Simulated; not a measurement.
**SiOF (quartet): inputs that go wrong at a displaced geometry (v2)**

2 inputs are run for SiOF (quartet) as typed; the log has to tell whether the result can be used and what must change.

Computed with an electronic-structure code, Gaussian basis. Level: the settings change from run to run.

32 further runs of the same task are left out: 12 for a known fault of the program, 7 that didn't finish, 13 set aside as unsound or not needed.

**1. The system**

The geometry is a PBE0/def2-TZVP stationary point (not a proven minimum) with its atoms shifted at random (size 0.100 Å).

3 atoms, charge 0, spin multiplicity 4.

Atoms are counted from 1 here; the program's logs count them from 0.

Bond lengths: F1–Si3 1.615 Å, O2–Si3 1.736 Å. Angles: F1–Si3–O2 113.9°.

Geometry (Å):

```xyz
3
FOSi
F     0.0811    0.3989    1.3057
O    -0.0838    0.4145   -1.4995
Si   -0.0071   -0.5060   -0.0290
```

**2. Input 1**

The input, in.yaml:

```yaml
crystal:
  periodic: [false, false, false]
  atoms:
    - {symbol: F, position_ang: [0.081108, 0.398931, 1.305746]}
    - {symbol: O, position_ang: [-0.083767, 0.414487, -1.499519]}
    - {symbol: Si, position_ang: [-0.007146, -0.505976, -0.029043]}
basis:
  gaussian: {orbitals: "6-31++G**"}
magnetization: {spin_polarized: false, initial_magnetization: 3}
correlation: {active_space: {window: {electrons: 5, orbitals: 5}, states: [{multiplicity: 4, weights: [1, 1, 1, 1, 1, 1, 1, 1, 1, 1, 1, 1, 1, 1, 1, 1, 1, 1, 1, 1, 1, 1, 1, 1, 1, 1, 1, 1, 1, 1]}]}}
```

On the command line:

```
$ dft run in.yaml --threads 1 --pin off --events-out ev --progress --plain --max-ram 2393MiB
```

Output:

```text
Functional definition: HF
  name "HF"
  cite "Fock, Z. Phys. 61, 126 (1930) doi:10.1007/BF01340294"
  parent pbe
  exchange = exact_x
  correlation = 0
933 factors; integrals over basis functions are off by at most 1.9e-7 eV
mean field evaluation 1: about -12600.7121 eV, gradient 2.6e1 eV
mean field evaluation 2: about -12600.7498 eV, gradient 2.6e1 eV
mean field evaluation 4: about -12602.9174 eV, gradient 3.0e0 eV
mean field evaluation 8: about -12602.9897 eV, gradient 2.6e-1 eV
mean field evaluation 16: about -12602.9999 eV, gradient 3.1e-1 eV
mean field evaluation 32: about -12603.0838 eV, gradient 2.0e-6 eV
mean field evaluation 64: about -12602.9915 eV, gradient 1.5e-4 eV
mean field -12603.08375905 eV, -463.1547854681 hartree, gradient 5.9e-6 eV, S^2 3.750000; 6 other end points of the search recorded, 0 dependent functions left out
reference -12603.08375905 eV, -463.1547854681 hartree; 17, 14 occupied and 44, 47 virtual orbitals, 933 factors
Error: 30 states are sought, and the space of determinants holds 24 states of this symmetry and spin
```

Wall time 2 s (1 thread of Arm Neoverse V1, shared host).

Diagnosis: The run stopped with an error. The list of states asked for (weights, spin or count) can't be met. Fix: mend what the message names.

**3. Input 2**

The input, in.yaml:

```yaml
crystal:
  periodic: [false, false, false]
  atoms:
    - {symbol: F, position_ang: [0.081108, 0.398931, 1.305746]}
    - {symbol: O, position_ang: [-0.083767, 0.414487, -1.499519]}
    - {symbol: Si, position_ang: [-0.007146, -0.505976, -0.029043]}
basis:
  gaussian: {orbitals: cc-pVDZ, point_charges: [{charge: 1.00, position_ang: [5.074, -0.015, -0.587]}]}
magnetization: {spin_polarized: false, initial_magnetization: 3}
correlation: {method: ccsd_t, frozen_orbitals: {F: 0}}
```

Launched as before.

Output:

```text
Functional definition: HF
  name "HF"
  cite "Fock, Z. Phys. 61, 126 (1930) doi:10.1007/BF01340294"
  parent pbe
  exchange = exact_x
  correlation = 0
Error: "frozen_orbitals" has no count for O
```

Wall time 0.03 s (1 thread of Arm Neoverse V1, shared host).

**Diagnosis.** The run was refused. The frozen-orbital counts are incomplete or too large. Cure: leave frozen_orbitals out, or give each element a count that its core has.

**4. Summary**

```csv
input,level,ended,cause,time
1,"CASSCF(5,5)/6-31++G**",stopped by an error,"the list of states asked for (weights, spin or count) can't be met",2 s
2,CCSD(T) on ROHF/cc-pVDZ,refused,the frozen-orbital counts are incomplete or too large,0.03 s
```

1 stopped by an error, 1 refused.
